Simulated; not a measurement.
According to the unnamed program at the HSE06 level (PAW), Li₂Se in the anti-fluorite structure (Fm-3m) relaxes to a = 5.969 Å. Li has 4 nearest neighbours from 2.58 Å (tetrahedral); Se has 8 nearest neighbours from 2.58 Å (cubic).

The Kohn–Sham gap is 3.81 eV (indirect). The valence maximum lies at Γ and the conduction minimum at X (3 equivalent valleys). Gap from HSE06 with spin–orbit coupling: 3.67 eV (at the special points and the edges found without it).

The bulk modulus is 357 kbar. Bader charges are Li +0.87, Se -1.74 e.

Measured, for comparison: a (Å) 6.002 [temperature not stated; as given in Syrotyuk, Shved, Condensed Matter Physics (2015), arXiv:1510.06546] against 5.969. The calculation is for a static lattice.

Symmetry was held in the HSE06 relaxation. The hybrid was solved on a coarse mesh, the path and, where they were found, the r²SCAN edge points; its band edges are the extreme levels among these. Scalar-relativistic: spin–orbit coupling is off unless named, which matters more the heavier the elements.

Potentials: the later of the program's two PAW sets.
